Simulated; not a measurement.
# C₄H₅NO: single points with varied inputs

Aim: run C₄H₅NO under a spread of inputs, and see what each costs and gives.

The runs use an electronic-structure code, Gaussian basis; the settings change from run to run.

### Step 1. The molecule

The structure was relaxed beforehand with PBE0-D4 in a triple-zeta def2 set.

SMILES `C=C1CN=CO1`, 11 atoms, charge 0, spin multiplicity 1.

Atoms are counted from 1 here; the program's logs count them from 0.

Bond lengths: C1–C2 1.322 Å, C1–H7 1.081 Å, C1–H8 1.081 Å, C2–C3 1.508 Å, C2–O6 1.384 Å, C3–N4 1.460 Å, C3–H9 1.094 Å, C3–H10 1.094 Å, N4–C5 1.258 Å, C5–O6 1.360 Å, C5–H11 1.083 Å. Angles: C2–C1–H7 119.9°, C2–C1–H8 121.3°, H7–C1–H8 118.8°, C1–C2–C3 132.2°, C1–C2–O6 121.9°, C3–C2–O6 105.9°, C2–C3–N4 104.5°, C2–C3–H9 112.5°, C2–C3–H10 112.4°, N4–C3–H9 110.2°, N4–C3–H10 110.1°, H9–C3–H10 107.2°, C3–N4–C5 105.3°, N4–C5–O6 118.8°, N4–C5–H11 126.5°, O6–C5–H11 114.7°, C2–O6–C5 105.4°.

As a file:

```
C    -0.6023   -1.1454    1.3079
C    -0.2534   -0.3351    0.3239
C     1.0143    0.4319    0.0460
N     0.7515    1.1308   -1.2081
C    -0.4202    0.8051   -1.5311
O    -1.1117   -0.0417   -0.7217
H     0.0941   -1.3525    2.1082
H    -1.5778   -1.6116    1.3327
H     1.8836   -0.2229   -0.0626
H     1.2480    1.1519    0.8356
H    -0.9609    1.1325   -2.4103
```

### Step 2. wB97X/aug-cc-pVDZ

Options: atoms shaken by 0.15 Å.

Input file in.yaml:

```yaml
crystal:
  periodic: [false, false, false]
  atoms:
    - {symbol: C, position_ang: [-0.804995, -0.992744, 1.470522]}
    - {symbol: C, position_ang: [-0.337954, -0.228389, 0.115326]}
    - {symbol: C, position_ang: [0.868982, 0.377210, -0.055781]}
    - {symbol: N, position_ang: [0.716952, 1.082054, -1.193693]}
    - {symbol: C, position_ang: [-0.388591, 0.694420, -1.581459]}
    - {symbol: O, position_ang: [-1.059011, -0.011978, -0.630588]}
    - {symbol: H, position_ang: [-0.061600, -1.303932, 2.213705]}
    - {symbol: H, position_ang: [-1.253952, -1.849189, 1.306504]}
    - {symbol: H, position_ang: [1.897926, -0.133825, -0.133533]}
    - {symbol: H, position_ang: [0.859632, 1.531338, 0.754801]}
    - {symbol: H, position_ang: [-1.271535, 0.929810, -2.390914]}
basis:
  gaussian: {orbitals: aug-cc-pVDZ}
hamiltonian: {xc: {name: wB97X}}
```

On the command line:

```console
dft run in.yaml --threads 4 --pin off --events-out ev --progress --plain --max-ram 10444MiB
```

What it wrote:

```text
Functional definition: wB97X
  name "wB97X"
  cite "Chai & Head-Gordon, J. Chem. Phys. 128, 084106 (2008) doi:10.1063/1.2834918"
  cite "Becke, J. Chem. Phys. 107, 8554 (1997) doi:10.1063/1.475007"
  parameter omega = 0.3/bohr
  parameter cx = 0.157706
  parameter cx1 = 0.726479
  parameter cx2 = 1.04760
  parameter cx3 = -5.70635
  parameter cx4 = 13.2794
  parameter css1 = -4.33879
  parameter css2 = 18.2308
  parameter css3 = -31.7430
  parameter css4 = 17.2901
  parameter cos1 = 2.37031
  parameter cos2 = -11.3995
  parameter cos3 = 6.58405
  parameter cos4 = -3.78132
  # The coefficients of nought are those of the uniform gas.
  exchange = spin_sum(e_x_unif_sr(omega)*poly(b97_u_x, 1 - cx, cx1, cx2, cx3, cx4)) + cx*exact_x_sr(omega)
      + exact_x_lr(omega)
  correlation = spin_sum(e_c_pw_same_spin*poly(b97_u_same, 1, css1, css2, css3, css4))
      + integral(e_c_pw_opposite_spin*poly(b97_u_opposite, 1, cos1, cos2, cos3, cos4))
1631 factors; their error is unknown
771 factors; integrals over basis functions are off by at most 2.0e-6 eV
mean field evaluation 1: about -7747.7116 eV, gradient 5.7e1 eV
mean field evaluation 2: about -7749.9947 eV, gradient 5.0e1 eV
mean field evaluation 4: about -7755.5922 eV, gradient 3.6e0 eV
mean field evaluation 8: about -7755.6200 eV, gradient 1.0e-1 eV
mean field evaluation 16: about -7755.5968 eV, gradient 1.5e-3 eV
mean field -7755.59677247 eV, -285.0129244558 hartree, gradient 5.9e-5 eV, S^2 0.000000; 0 other end points of the search recorded, 0 dependent functions left out
reference -7755.59670246 eV, -285.0129218830 hartree; 22, 22 occupied and 161, 161 virtual orbitals, 1631 factors
Total energy: -7755.59670246 eV, -285.0129218830 hartree
```

Run time: 4.9 s. Hardware: 4 threads of Arm Neoverse V2, shared host; peak memory 0.52 GiB.

### Step 3. RPA/STO-3G

This run has charge -1, multiplicity 2.

Input file in.yaml:

```yaml
crystal:
  periodic: [false, false, false]
  atoms:
    - {symbol: C, position_ang: [-0.602313, -1.145418, 1.307851]}
    - {symbol: C, position_ang: [-0.253414, -0.335144, 0.323861]}
    - {symbol: C, position_ang: [1.014317, 0.431878, 0.046016]}
    - {symbol: N, position_ang: [0.751475, 1.130850, -1.208080]}
    - {symbol: C, position_ang: [-0.420211, 0.805126, -1.531054]}
    - {symbol: O, position_ang: [-1.111708, -0.041655, -0.721731]}
    - {symbol: H, position_ang: [0.094136, -1.352478, 2.108250]}
    - {symbol: H, position_ang: [-1.577774, -1.611567, 1.332729]}
    - {symbol: H, position_ang: [1.883599, -0.222934, -0.062594]}
    - {symbol: H, position_ang: [1.247984, 1.151907, 0.835595]}
    - {symbol: H, position_ang: [-0.960891, 1.132535, -2.410344]}
basis:
  gaussian: {orbitals: STO-3G}
total_charge: -1
magnetization: {spin_polarized: true, initial_magnetization: 1}
hamiltonian: {xc: {name: HF}}
correlation: {method: rpa}
```

Same command.

What it wrote:

```text
Functional definition: HF
  name "HF"
  cite "Fock, Z. Phys. 61, 126 (1930) doi:10.1007/BF01340294"
  parent pbe
  exchange = exact_x
  correlation = 0
502 factors; integrals over basis functions are off by at most 5.1e-5 eV
mean field evaluation 1: about -7610.5362 eV, gradient 2.2e1 eV
mean field evaluation 2: about -7610.9049 eV, gradient 2.2e1 eV
mean field evaluation 4: about -7614.1659 eV, gradient 2.4e0 eV
mean field evaluation 8: about -7614.4471 eV, gradient 5.6e-1 eV
mean field evaluation 16: about -7614.3278 eV, gradient 8.8e-1 eV
mean field evaluation 32: about -7614.2002 eV, gradient 9.6e-2 eV
mean field -7614.48009671 eV, -279.8269822742 hartree, gradient 1.8e-6 eV, S^2 0.862206; 3 other end points of the search recorded, 0 dependent functions left out
6 core orbitals not correlated: weight in the atoms' cores, before any rotation towards them, 1.000 or more for the frozen orbitals, at most 0.000 for the correlated occupied ones
reference -7614.48009671 eV, -279.8269822742 hartree; 17, 16 occupied and 12, 13 virtual orbitals, 502 factors
Total energy: -7623.69513263 eV, -280.1656285980 hartree
```

It took 0.3 s on 4 threads of Arm Neoverse V2, shared host.

⟨S²⟩ 0.862. The spin excess of 0.11 shows a contaminated determinant.

### Step 4. B3LYP/6-31G*

This run has multiplicity 3, density fitting with def2-universal-jkfit, D4 dispersion, the search for lower states set to full.

Edit in.yaml of step 3 so:

```diff
@@ -15,6 +15,5 @@
 basis:
-  gaussian: {orbitals: STO-3G}
-total_charge: -1
-magnetization: {spin_polarized: true, initial_magnetization: 1}
-hamiltonian: {xc: {name: HF}}
-correlation: {method: rpa}
+  gaussian: {orbitals: "6-31G*", fitting: {mean_field: def2-universal-jkfit}}
+magnetization: {spin_polarized: true, initial_magnetization: 2}
+hamiltonian: {xc: {name: B3LYP}, dispersion: d4}
+scf: {lower_state_search: full}
```

The command is unchanged.

What it wrote, shortened:

```text
Functional definition: B3LYP
  name "B3LYP"
  cite "Stephens, Devlin, Chabalowski & Frisch, J. Phys. Chem. 98, 11623 (1994) doi:10.1021/j100096a001"
  cite "Becke, Phys. Rev. A 38, 3098 (1988) doi:10.1103/PhysRevA.38.3098"
  cite "Lee, Yang & Parr, Phys. Rev. B 37, 785 (1988) doi:10.1103/PhysRevB.37.785"
  cite "Vosko, Wilk & Nusair, Can. J. Phys. 58, 1200 (1980) doi:10.1139/p80-159"
[...]
544 factors; integrals over basis functions are off by at most 5.3e-2 eV
[...]
mean field -7761.07501422 eV, -285.2142461269 hartree, gradient 6.6e-5 eV, S^2 2.006990; 11 other end points of the search recorded, 0 dependent functions left out
reference -7761.07521417 eV, -285.2142534749 hartree; 23, 21 occupied and 77, 79 virtual orbitals, 544 factors
Total energy: -7761.44879803 eV, -285.2279824287 hartree
```

Run time: 7.5 s. Hardware: 4 threads of Arm Neoverse V2, shared host; peak memory 0.26 GiB.

⟨S²⟩ 2.007.

### Step 5. rPW86-PBE/x2c-TZVPPall

Options: charge +1, multiplicity 2, finite nuclei, rVV10 dispersion.

Edit in.yaml of step 4 so:

```diff
@@ -15,5 +15,6 @@
 basis:
-  gaussian: {orbitals: "6-31G*", fitting: {mean_field: def2-universal-jkfit}}
-magnetization: {spin_polarized: true, initial_magnetization: 2}
-hamiltonian: {xc: {name: B3LYP}, dispersion: d4}
-scf: {lower_state_search: full}
+  gaussian: {orbitals: x2c-TZVPPall, nuclear_model: gaussian}
+total_charge: 1
+magnetization: {spin_polarized: true, initial_magnetization: 1}
+hamiltonian: {xc: {name: rPW86-PBE}, dispersion: rvv10}
+output: {forces: true}
```

Same command.

What it wrote, shortened:

```text
Functional definition: rPW86-PBE+rVV10
  name "rPW86-PBE+rVV10"
  cite "Murray, Lee & Langreth, J. Chem. Theory Comput. 5, 2754 (2009) doi:10.1021/ct900365q"
  cite "Perdew, Burke & Ernzerhof, Phys. Rev. Lett. 77, 3865 (1996) doi:10.1103/PhysRevLett.77.3865"
  cite "Vydrov & Van Voorhis, J. Chem. Phys. 133, 244103 (2010) doi:10.1063/1.3521275"
  cite "Sabatini, Gorni & de Gironcoli, Phys. Rev. B 87, 041108(R) (2013) doi:10.1103/PhysRevB.87.041108"
  parent "pbe"
[...]
1321 factors; their error is unknown
[...]
mean field -7775.72502390 eV, -285.7526240528 hartree, gradient 7.8e-5 eV, S^2 0.756290; 3 other end points of the search recorded, 0 dependent functions left out
[...]
reference -7775.72512766 eV, -285.7526278656 hartree; 22, 21 occupied and 234, 235 virtual orbitals, 1321 factors
Total energy: -7775.72512766 eV, -285.7526278656 hartree
Relativity: scalar
[...]
Atom 1 at    -0.253414    -0.335144     0.323861 Å, force     0.878396     1.877496    -2.220377 eV/Å
Atom 2 at     1.014317     0.431878     0.046016 Å, force    -0.799575    -0.106346    -0.418804 eV/Å
Atom 3 at     0.751475     1.130850    -1.208080 Å, force     1.594546     0.121222     0.941461 eV/Å
Atom 4 at    -0.420211     0.805126    -1.531054 Å, force    -1.326506     0.548353    -1.764148 eV/Å
Atom 5 at    -1.111708    -0.041655    -0.721731 Å, force     0.145779    -0.845481     1.376549 eV/Å
Atom 6 at     0.094136    -1.352478     2.108250 Å, force     0.098393    -0.064102     0.166045 eV/Å
Atom 7 at    -1.577774    -1.611567     1.332729 Å, force    -0.184603    -0.118080     0.048791 eV/Å
Atom 8 at     1.883599    -0.222934    -0.062594 Å, force     0.342968    -0.134610     0.060388 eV/Å
Atom 9 at     1.247984     1.151907     0.835595 Å, force     0.199552     0.173663     0.264354 eV/Å
Atom 10 at    -0.960891     1.132535    -2.410344 Å, force    -0.116007     0.014223    -0.101493 eV/Å
Dipole moment:    -0.045836    -0.341532     0.488420 e Å
```

It took 12 s on 4 threads of Arm Neoverse V2, shared host; peak memory 0.51 GiB.

Largest force 3.038 eV/Å, ⟨S²⟩ 0.756.

### Step 6. PBE/def2-TZVPP

Edit in.yaml of step 5 so:

```diff
@@ -15,6 +15,4 @@
 basis:
-  gaussian: {orbitals: x2c-TZVPPall, nuclear_model: gaussian}
-total_charge: 1
-magnetization: {spin_polarized: true, initial_magnetization: 1}
-hamiltonian: {xc: {name: rPW86-PBE}, dispersion: rvv10}
+  gaussian: {orbitals: def2-TZVPP}
+hamiltonian: {xc: {name: PBE}}
 output: {forces: true}
```

The command is unchanged.

What it wrote, shortened:

```text
Functional definition: PBE
  name "PBE"
  cite "Perdew, Burke & Ernzerhof, Phys. Rev. Lett. 77, 3865 (1996) doi:10.1103/PhysRevLett.77.3865"
  parent pbe
[...]
1321 factors; their error is unknown
[...]
mean field -7759.07384775 eV, -285.1407046155 hartree, gradient 2.4e-5 eV, S^2 0.000000; 0 other end points of the search recorded, 0 dependent functions left out
[...]
reference -7759.07388635 eV, -285.1407060341 hartree; 22, 22 occupied and 234, 234 virtual orbitals, 1321 factors
Total energy: -7759.07388635 eV, -285.1407060341 hartree
Atom 0 at    -0.602313    -1.145418     1.307851 Å, force    -0.139752    -0.289002     0.342852 eV/Å
Atom 1 at    -0.253414    -0.335144     0.323861 Å, force     0.307437     0.117166     0.035251 eV/Å
Atom 2 at     1.014317     0.431878     0.046016 Å, force     0.040250    -0.043221     0.096789 eV/Å
Atom 3 at     0.751475     1.130850    -1.208080 Å, force     0.872697     0.472447    -0.108305 eV/Å
Atom 4 at    -0.420211     0.805126    -1.531054 Å, force    -0.400084     0.136992    -0.490572 eV/Å
Atom 5 at    -1.111708    -0.041655    -0.721731 Å, force    -0.770931    -0.322019    -0.049203 eV/Å
Atom 6 at     0.094136    -1.352478     2.108250 Å, force     0.129338    -0.057624     0.178205 eV/Å
Atom 7 at    -1.577774    -1.611567     1.332729 Å, force    -0.200771    -0.112547     0.030867 eV/Å
Atom 8 at     1.883599    -0.222934    -0.062594 Å, force     0.208762    -0.122565    -0.011326 eV/Å
Atom 9 at     1.247984     1.151907     0.835595 Å, force     0.082579     0.152249     0.169326 eV/Å
Atom 10 at    -0.960891     1.132535    -2.410344 Å, force    -0.129524     0.068124    -0.193884 eV/Å
Dipole moment:    -0.035219    -0.098594     0.126496 e Å
```

Wall time 1.9 s (4 threads of Arm Neoverse V2, shared host); peak memory 0.31 GiB.

Largest force 0.998 eV/Å, dipole 0.79 D.

### Step 7. wB97X-V/6-31G

Edit in.yaml of step 6 so:

```diff
@@ -15,4 +15,4 @@
 basis:
-  gaussian: {orbitals: def2-TZVPP}
-hamiltonian: {xc: {name: PBE}}
+  gaussian: {orbitals: 6-31G}
+hamiltonian: {xc: {name: wB97X-V}}
 output: {forces: true}
```

Same command.

What it wrote, shortened:

```text
Functional definition: wB97X-V
  name "wB97X-V"
  cite "Mardirossian & Head-Gordon, Phys. Chem. Chem. Phys. 16, 9904 (2014) doi:10.1039/C3CP54374A"
  cite "Becke, J. Chem. Phys. 107, 8554 (1997) doi:10.1063/1.475007"
  cite "Vydrov & Van Voorhis, J. Chem. Phys. 133, 244103 (2010) doi:10.1063/1.3521275"
[...]
      + integral(e_c_pw_opposite_spin*poly(b97_u_opposite, cos0, cos1)) + vv10(b, c)
875 factors; integrals over basis functions are off by at most 2.2e-4 eV
297 factors; integrals over basis functions are off by at most 3.7e-6 eV
[...]
mean field -7759.96816182 eV, -285.1735700516 hartree, gradient 1.6e-5 eV, S^2 0.000000; 0 other end points of the search recorded, 0 dependent functions left out
[...]
reference -7759.96816065 eV, -285.1735700084 hartree; 22, 22 occupied and 42, 42 virtual orbitals, 875 factors
Total energy: -7759.96816065 eV, -285.1735700084 hartree
[...]
Atom 1 at    -0.253414    -0.335144     0.323861 Å, force     0.549217    -0.478653     1.107547 eV/Å
Atom 2 at     1.014317     0.431878     0.046016 Å, force     0.882623    -0.258111     1.020551 eV/Å
Atom 3 at     0.751475     1.130850    -1.208080 Å, force     1.056906     0.635598    -0.229392 eV/Å
Atom 4 at    -0.420211     0.805126    -1.531054 Å, force    -1.091228     0.998721    -2.291063 eV/Å
Atom 5 at    -1.111708    -0.041655    -0.721731 Å, force    -1.488046    -0.591039    -0.138273 eV/Å
Atom 6 at     0.094136    -1.352478     2.108250 Å, force     0.030157    -0.072251     0.130973 eV/Å
Atom 7 at    -1.577774    -1.611567     1.332729 Å, force    -0.066039    -0.037000     0.010562 eV/Å
Atom 8 at     1.883599    -0.222934    -0.062594 Å, force     0.050774    -0.035321    -0.020278 eV/Å
Atom 9 at     1.247984     1.151907     0.835595 Å, force     0.012246     0.050714     0.037711 eV/Å
Atom 10 at    -0.960891     1.132535    -2.410344 Å, force     0.081676    -0.018605     0.086617 eV/Å
Dipole moment:     0.024164    -0.129249     0.214631 e Å
```

Run time: 3.2 s. Hardware: 4 threads of Arm Neoverse V2, shared host.

Largest force 2.727 eV/Å, dipole 1.21 D.

### Step 8. LC-wPBE/STO-3G

Set apart from the defaults: multiplicity 3, high accuracy, the search for lower states set to full.

Edit in.yaml of step 7 so:

```diff
@@ -15,4 +15,6 @@
 basis:
-  gaussian: {orbitals: 6-31G}
-hamiltonian: {xc: {name: wB97X-V}}
-output: {forces: true}
+  gaussian: {orbitals: STO-3G}
+magnetization: {spin_polarized: true, initial_magnetization: 2}
+hamiltonian: {xc: {name: LC-wPBE}}
+accuracy: high
+scf: {lower_state_search: full}
```

Same command.

What it wrote, shortened:

```text
Functional definition: LC-wPBE
  name "LC-wPBE"
  cite "Vydrov & Scuseria, J. Chem. Phys. 125, 234109 (2006) doi:10.1063/1.2409292"
  cite "Heyd & Scuseria, J. Chem. Phys. 120, 7274 (2004) doi:10.1063/1.1668634"
  cite "Ernzerhof & Perdew, J. Chem. Phys. 109, 3313 (1998) doi:10.1063/1.476928"
  cite "Perdew, Burke & Ernzerhof, Phys. Rev. Lett. 77, 3865 (1996) doi:10.1103/PhysRevLett.77.3865"
  parent pbe
[...]
772 factors; integrals over basis functions are off by at most 2.2e-9 eV
356 factors; integrals over basis functions are off by at most 6.9e-10 eV
[...]
mean field -7656.52174810 eV, -281.3719844660 hartree, gradient 2.9e-8 eV, S^2 2.011802; 8 other end points of the search recorded, 0 dependent functions left out
reference -7656.52174810 eV, -281.3719844660 hartree; 23, 21 occupied and 12, 14 virtual orbitals, 772 factors
Total energy: -7656.52174810 eV, -281.3719844660 hartree
```

It took 8.5 s on 4 threads of Arm Neoverse V2, shared host.

⟨S²⟩ 2.012.

### Step 9. PBE/def2-TZVP

This run has charge -1, multiplicity 2.

Edit in.yaml of step 8 so:

```diff
@@ -15,6 +15,5 @@
 basis:
-  gaussian: {orbitals: STO-3G}
-magnetization: {spin_polarized: true, initial_magnetization: 2}
-hamiltonian: {xc: {name: LC-wPBE}}
-accuracy: high
-scf: {lower_state_search: full}
+  gaussian: {orbitals: def2-TZVP}
+total_charge: -1
+magnetization: {spin_polarized: true, initial_magnetization: 1}
+hamiltonian: {xc: {name: PBE}}
```

The command is unchanged.

What it wrote:

```text
Functional definition: PBE
  name "PBE"
  cite "Perdew, Burke & Ernzerhof, Phys. Rev. Lett. 77, 3865 (1996) doi:10.1103/PhysRevLett.77.3865"
  parent pbe
  parameter kappa = 0.804
  parameter beta = 0.06672455060314922
  exchange = pbe_x(kappa = kappa, mu = beta*pi^2/3)
  correlation = pbe_c(beta = beta)
1246 factors; their error is unknown
mean field evaluation 1: about -7746.0757 eV, gradient 5.0e1 eV
mean field evaluation 2: about -7707.5308 eV, gradient 9.5e1 eV
mean field evaluation 4: about -7757.0143 eV, gradient 1.2e1 eV
mean field evaluation 8: about -7757.6256 eV, gradient 4.2e-1 eV
mean field evaluation 16: about -7757.6007 eV, gradient 5.6e-3 eV
mean field evaluation 32: about -7757.4054 eV, gradient 5.1e0 eV
mean field -7757.60070861 eV, -285.0865677507 hartree, gradient 2.1e-5 eV, S^2 0.752216; 4 other end points of the search recorded, 0 dependent functions left out
reference -7757.60075295 eV, -285.0865693803 hartree; 23, 22 occupied and 193, 194 virtual orbitals, 1246 factors
Total energy: -7757.60075295 eV, -285.0865693803 hartree
```

It took 5 s on 4 threads of Arm Neoverse V2, shared host; peak memory 0.43 GiB.

⟨S²⟩ 0.752.

### Step 10. PBEsol/pcseg-2

Options: multiplicity 3, D4 dispersion, the search for lower states set to full.

Edit in.yaml of step 9 so:

```diff
@@ -15,5 +15,6 @@
 basis:
-  gaussian: {orbitals: def2-TZVP}
-total_charge: -1
-magnetization: {spin_polarized: true, initial_magnetization: 1}
-hamiltonian: {xc: {name: PBE}}
+  gaussian: {orbitals: pcseg-2}
+magnetization: {spin_polarized: true, initial_magnetization: 2}
+hamiltonian: {xc: {name: PBEsol}, dispersion: d4}
+scf: {lower_state_search: full}
+output: {forces: true}
```

Same command.

What it wrote, shortened:

```text
Functional definition: PBEsol
  name "PBEsol"
  cite "Perdew et al., Phys. Rev. Lett. 100, 136406 (2008) doi:10.1103/PhysRevLett.100.136406"
  cite "Perdew, Burke & Ernzerhof, Phys. Rev. Lett. 77, 3865 (1996) doi:10.1103/PhysRevLett.77.3865"
  parent pbesol
[...]
1206 factors; their error is unknown
[...]
mean field -7724.82885781 eV, -283.8822244475 hartree, gradient 5.0e-5 eV, S^2 2.003794; 16 other end points of the search recorded, 0 dependent functions left out
[...]
reference -7724.82891154 eV, -283.8822264221 hartree; 23, 21 occupied and 227, 229 virtual orbitals, 1206 factors
Total energy: -7724.90443020 eV, -283.8850016817 hartree
Atom 0 at    -0.602313    -1.145418     1.307851 Å, force    -1.670563    -3.682550     4.419319 eV/Å
Atom 1 at    -0.253414    -0.335144     0.323861 Å, force     2.029894     4.703998    -5.703651 eV/Å
Atom 2 at     1.014317     0.431878     0.046016 Å, force    -1.715240    -0.324305    -0.730884 eV/Å
Atom 3 at     0.751475     1.130850    -1.208080 Å, force     2.444115     0.151100     1.481931 eV/Å
Atom 4 at    -0.420211     0.805126    -1.531054 Å, force    -2.884968    -0.316008    -1.528544 eV/Å
Atom 5 at    -1.111708    -0.041655    -0.721731 Å, force     0.770944    -0.275314     0.941535 eV/Å
Atom 6 at     0.094136    -1.352478     2.108250 Å, force     0.130669    -0.123404     0.279650 eV/Å
Atom 7 at    -1.577774    -1.611567     1.332729 Å, force    -0.268660    -0.202558     0.116229 eV/Å
Atom 8 at     1.883599    -0.222934    -0.062594 Å, force     0.897061    -0.452738     0.155608 eV/Å
Atom 9 at     1.247984     1.151907     0.835595 Å, force     0.468291     0.482424     0.769169 eV/Å
Atom 10 at    -0.960891     1.132535    -2.410344 Å, force    -0.201543     0.039355    -0.200363 eV/Å
Dipole moment:    -0.119818    -0.188659     0.203850 e Å
```

It took 24 s on 4 threads of Arm Neoverse V2, shared host; peak memory 0.8 GiB.

Largest force 7.667 eV/Å, dipole 1.45 D, ⟨S²⟩ 2.004.

### Step 11. All runs side by side

```tsv
level	charge	multiplicity	geometry	functions	energy (eV)	time
wB97X/aug-cc-pVDZ	0	1	shaken	183	-7755.597	4.9 s
RPA/STO-3G	-1	2	relaxed	35	-7623.695	0.3 s
B3LYP/6-31G*	0	3	relaxed	100	-7761.449	7.5 s
rPW86-PBE/x2c-TZVPPall	1	2	relaxed	256	-7775.725	12 s
PBE/def2-TZVPP	0	1	relaxed	256	-7759.074	1.9 s
wB97X-V/6-31G	0	1	relaxed	64	-7759.968	3.2 s
LC-wPBE/STO-3G	0	3	relaxed	35	-7656.522	8.5 s
PBE/def2-TZVP	-1	2	relaxed	216	-7757.601	5 s
PBEsol/pcseg-2	0	3	relaxed	250	-7724.904	24 s
```

### Step 12. Results

```
                                         quantity                 value
                                             runs                     9
                                         quickest     RPA/STO-3G, 0.3 s
                                          slowest  PBEsol/pcseg-2, 24 s
spread of total energies, same state and geometry                0.9 eV
                  dipole, same state and geometry        0.79 to 1.21 D
```

Run time spans a factor of 78, from RPA/STO-3G to PBEsol/pcseg-2. The jobs differ in tasks and options as well as level. At the PBE0-D4/def2-TZVP geometry and in the same state, the sound runs without point charges leave forces up to 2.73 eV/Å (wB97X-V/6-31G).
